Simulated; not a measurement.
**PBE0/def2-TZVPPD run of P2 (SMILES P#P)**

What is the vertical ionisation energy of P2 at PBE0/def2-TZVPPD? 

The calculation is run with an electronic-structure code.

16 further runs of the same task are left out: 16 set aside as unsound or not needed.

**Experimental background.**

NIST CCCBDB quotes, for the gas: vertical ionisation energy 10.62 eV.

The results are compared with them further down.

## Step 1: The system as given

The species is P2 (2 atoms), meant as a singlet with charge 0. As SMILES, `P#P`. The bond length is the measured one.

Bond lengths: P1–P2 1.893 Å.

## Step 2: A single-point energy at PBE0/def2-TZVPPD

input.yaml reads:

```yaml
basis:
  gaussian:
    orbitals: def2-TZVPPD.json
crystal:
  periodic: [false, false, false]
  atoms:
    - {symbol: P, position_ang: [0.000000, 0.000000, 0.000000]}
    - {symbol: P, position_ang: [0.000000, 0.000000, 1.893400]}
hamiltonian:
  xc: {name: PBE0}
accuracy: high
output: {orbitals: {seedname: orbitals}}
```

The basis set def2-TZVPPD is read from a file made from the Basis Set Exchange's data (not shown).

Started as:

```console
$ dft run input.yaml --threads 1 --pin off --max-ram 3480MiB --events-out events.jsonl --progress --plain --runs-dir runs
```

The log of the run:

```text
Warning: RAYON_NUM_THREADS=1 ignored (pool sized by the plan → 1); use --threads N
Functional definition: PBE0
  name "PBE0"
  parameter a = 0.25
  parameter kappa = 0.804
  parameter beta = 0.06672455060314922
  exchange = (1 - a)*pbe_x(kappa = kappa, mu = beta*pi^2/3) + a*exact_x
  correlation = pbe_c(beta = beta)
1257 factors; integrals over basis functions are off by at most 3.3e-9 eV
mean field evaluation 1: about -18569.5855 eV, gradient 1.8e1 eV
mean field evaluation 2: about -18569.7568 eV, gradient 1.6e1 eV
mean field evaluation 4: about -18570.3700 eV, gradient 3.8e-1 eV
mean field evaluation 8: about -18570.3716 eV, gradient 1.6e-3 eV
mean field evaluation 16: about -18570.3716 eV, gradient 2.3e-7 eV
mean field -18570.37159108 eV, -682.4485685223 hartree, gradient 4.8e-9 eV, S^2 0.000000; 0 other end points of the search recorded, 0 dependent functions left out
reference -18570.37159293 eV, -682.4485685904 hartree; 15, 15 occupied and 81, 81 virtual orbitals, 1257 factors
Total energy: -18570.37159293 eV, -682.4485685904 hartree
```

It took 2.5 s on 1 thread of Intel Xeon Platinum 8488C (Sapphire Rapids), shared host; peak memory 0.2 GiB.

## Step 3: The doublet cation at the same level

molecule.yaml reads:

```yaml
crystal:
  periodic: [false, false, false]
  atoms:
    - {symbol: P, position_ang: [0.000000, 0.000000, 0.000000]}
    - {symbol: P, position_ang: [0.000000, 0.000000, 1.893400]}
basis:
  gaussian:
    orbitals: def2-TZVPPD.json
magnetization:
  spin_polarized: true
  initial_magnetization: 1
output: {orbitals: {seedname: orbitals}}
hamiltonian:
  xc: {name: PBE0}
total_charge: 1
accuracy: high
```

The basis set def2-TZVPPD is read from a file made from the Basis Set Exchange's data (not shown).

Started as:

```console
$ dft run molecule.yaml --threads 1 --pin off --max-ram 3480MiB --events-out events.jsonl --progress --plain --runs-dir runs
```

The log of the run, shortened:

```text
Warning: RAYON_NUM_THREADS=1 ignored (pool sized by the plan → 1); use --threads N
[... 7 set-up lines as earlier in the session ...]
1257 factors; integrals over basis functions are off by at most 3.3e-9 eV
mean field evaluation 1: about -18556.9657 eV, gradient 2.3e1 eV
mean field evaluation 2: about -18557.4516 eV, gradient 2.2e1 eV
mean field evaluation 4: about -18559.4935 eV, gradient 8.1e-1 eV
mean field evaluation 8: about -18559.6187 eV, gradient 4.8e-2 eV
mean field evaluation 16: about -18559.6187 eV, gradient 7.3e-6 eV
mean field evaluation 32: about -18559.6483 eV, gradient 6.5e-1 eV
mean field evaluation 64: about -18559.6168 eV, gradient 4.6e-1 eV
mean field -18559.93166752 eV, -682.0649084080 hartree, gradient 1.0e-8 eV, S^2 0.754196; 5 other end points of the search recorded, 0 dependent functions left out
reference -18559.93166935 eV, -682.0649084750 hartree; 15, 14 occupied and 81, 82 virtual orbitals, 1257 factors
Total energy: -18559.93166935 eV, -682.0649084750 hartree
```

It took 14 s on 1 thread of Intel Xeon Platinum 8488C (Sapphire Rapids), shared host; peak memory 0.28 GiB.

## Step 4: What came out

At PBE0/def2-TZVPPD:

| quantity | value |
| --- | --- |
| singlet P2: total energy | -682.44857 Eh |
| singlet P2: HOMO energy | -8.09 eV |
| singlet P2: LUMO energy | -2.61 eV |
| singlet P2: HOMO–LUMO gap | 5.48 eV |
| doublet cation: total energy | -682.06491 Eh |
| doublet cation: HOMO energy (highest over α and β) | -15.22 eV |
| doublet cation: LUMO energy (lowest over α and β) | -12.77 eV |
| doublet cation: ⟨S²⟩ | 0.754 |
| vertical ionisation energy (to the doublet cation) | 10.440 eV |

**Reading.** Removing an electron at fixed nuclei costs 10.44 eV (1007 kJ/mol). The negative HOMO energy of the first species, 8.09 eV, lies 2.35 eV below that difference. The measured vertical value is 10.62 eV (NIST CCCBDB): this level is 0.18 eV (1.7 %) too low.
